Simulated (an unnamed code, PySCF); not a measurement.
A calculation on rock-salt LiF returned lattice constant a 3.953 Å, bulk modulus 79.1 GPa, cohesive energy 4.63 eV/atom.

For reference: lattice constant a 3.972 Å (measured, static lattice: zero-point anharmonic expansion removed, our sources range from 3.964 to 3.974; as tabulated in Mejia-Rodriguez and Trickey (2018), arXiv:1807.09216); bulk modulus 76.3 GPa (measured, 0 K value with the zero-point phonon effect removed; as tabulated in Mejia-Rodriguez and Trickey (2018), arXiv:1807.09216); cohesive energy 4.46 eV/atom (measured, static lattice: zero-point vibration energy added; as tabulated in Mejia-Rodriguez and Trickey (2018), arXiv:1807.09216).

Which level of theory produced these numbers?
A. B3LYP (VWN-RPA form) (unnamed code)
B. CCSD(T) (PySCF)
C. LDA (unnamed code)
D. PBEsol-D3(BJ) (unnamed code)

D, PBEsol-D3(BJ) (unnamed code)

The others give: LDA 3.909 Å, 86.8 GPa, 4.93 eV/atom; B3LYP (VWN-RPA form) 4.024 Å, 73.5 GPa, 4.30 eV/atom; CCSD(T) 4.014 Å, 71.3 GPa, 4.46 eV/atom.

Unless a cell is named, each level is at its own relaxed cell (B3LYP (VWN-RPA form) 8.14, CCSD(T) 8.09, LDA 7.47, PBEsol-D3(BJ) 7.72 Å³/atom).

The unnamed code's density-functional and Hartree–Fock values are scalar-relativistic unless marked +SOC, with PAW data made under PBE.
